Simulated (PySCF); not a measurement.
# B3LYP/6-31+G(d) (spherical functions) run of C2H6O (dimethyl ether)

Aim: the vertical ionisation energy of C2H6O (dimethyl ether) at B3LYP/6-31+G* (spherical functions), from 2 runs. Input form: a Python script.

The results are computed with PySCF 2.14.0.

**The experiment to reproduce.**

NIST CCCBDB quotes, for the gas: dipole moment 1.3 D.

The results are compared with them further down.

**1. The molecule**

The species is C2H6O (9 atoms), meant as a singlet with charge 0. As SMILES, `COC`. The coordinates come from a PBE0-D4/def2-TZVP relaxation.

Bond lengths: C1–O2 1.399 Å, O2–C3 1.399 Å, C1–H4 1.100 Å, C1–H5 1.090 Å, C1–H6 1.100 Å, C3–H7 1.100 Å, C3–H8 1.090 Å, C3–H9 1.100 Å. Some angles: C1–O2–C3 112.1°, O2–C1–H4 111.6°, O2–C1–H5 107.7°, O2–C1–H6 111.6°, O2–C3–H7 111.6°, O2–C3–H8 107.7°, O2–C3–H9 111.6°, H4–C1–H5 108.9°, H4–C1–H6 108.2°, H5–C1–H6 108.9°.

**2. The energy at B3LYP/6-31+G(d) (spherical functions)**

calc.py reads:

```python
from pyscf import gto, dft

mol = gto.Mole()
mol.atom = [
    ('C', (-0.413190, 0.872670, -0.645330)),
    ('O', (0.563380, -0.127830, -0.595980)),
    ('C', (0.479050, -0.887610, 0.575660)),
    ('H', (-1.427650, 0.449000, -0.618190)),
    ('H', (-0.283130, 1.417120, -1.580990)),
    ('H', (-0.312930, 1.577090, 0.193180)),
    ('H', (-0.493490, -1.394000, 0.659910)),
    ('H', (1.266920, -1.640470, 0.540090)),
    ('H', (0.621040, -0.265980, 1.471640)),
]
mol.basis = '6-31+g*'
mol.max_memory = 1860
mol.verbose = 3
mol.build()

myscf = dft.RKS(mol)
myscf.xc = 'b3lyp'
myscf.grids.level = 4
myscf.conv_tol = 1e-10
myscf.kernel()
if not myscf.converged:
    myscf = myscf.newton().run(myscf.mo_coeff, myscf.mo_occ)

etot = myscf.e_tot
print('E = %.10f Eh' % etot)
```

Started as:

```
$ OMP_NUM_THREADS=1 python calc.py
```

What it wrote:

```text
converged SCF energy = -155.031128864576
E = -155.0311288646 Eh
```

Run time: 6.9 s. Hardware: 1 thread of Arm Neoverse V2, shared host; peak memory 0.33 GiB.

**3. The doublet cation at the same level**

calc.py reads:

```python
from pyscf import gto, dft

system = gto.M(
    atom=[
    ('C', (-0.413190, 0.872670, -0.645330)),
    ('O', (0.563380, -0.127830, -0.595980)),
    ('C', (0.479050, -0.887610, 0.575660)),
    ('H', (-1.427650, 0.449000, -0.618190)),
    ('H', (-0.283130, 1.417120, -1.580990)),
    ('H', (-0.312930, 1.577090, 0.193180)),
    ('H', (-0.493490, -1.394000, 0.659910)),
    ('H', (1.266920, -1.640470, 0.540090)),
    ('H', (0.621040, -0.265980, 1.471640)),
],
    basis='6-31+g*',
    verbose=3,
    spin=1,
    charge=1,
    max_memory=1860,
)

ks = dft.UKS(system, xc='b3lyp')
ks.conv_tol = 1e-10
ks.grids.level = 4
ks.kernel()
if not ks.converged:
    ks = ks.newton().run(ks.mo_coeff, ks.mo_occ)

etot = ks.e_tot
print('E(%s) = %.9f' % ('B3LYP', etot))
```

Started as:

```
$ OMP_NUM_THREADS=1 python calc.py
```

What it wrote:

```text
WARN: HOMO -0.335337264968031 >= LUMO -0.33533726496803

converged SCF energy = -154.664234981042  <S^2> = 0.75402219  2S+1 = 2.0040182
E(B3LYP) = -154.664234981
```

Run time: 13 s. Hardware: 1 thread of Arm Neoverse V2, shared host; peak memory 0.34 GiB.

**4. What came out**

At B3LYP/6-31+G* (spherical functions):

| quantity | value |
| --- | --- |
| singlet C2H6O: total energy | -155.03113 Eh |
| singlet C2H6O: dipole moment | 1.42 D |
| singlet C2H6O: HOMO energy | -7.19 eV |
| singlet C2H6O: LUMO energy | 0.30 eV |
| singlet C2H6O: HOMO–LUMO gap | 7.49 eV |
| doublet cation: total energy | -154.66423 Eh |
| doublet cation: HOMO energy (highest over α and β) | -16.73 eV |
| doublet cation: LUMO energy (lowest over α and β) | -12.80 eV |
| doublet cation: ⟨S²⟩ | 0.754 |
| vertical ionisation energy (to the doublet cation) | 9.984 eV |

What this shows: The vertical ionisation energy comes to 9.98 eV (963 kJ/mol). The negative HOMO energy of the first species, 7.19 eV, lies 2.79 eV below that difference. At B3LYP/6-31+G*: The measured dipole moment is 1.30 D (NIST CCCBDB); the computed value is 0.12 D (9 %) too high. Mulliken charges (doublet cation) run from -0.43 on C1 to +0.31 on H4; in a basis this large or diffuse they mean little.
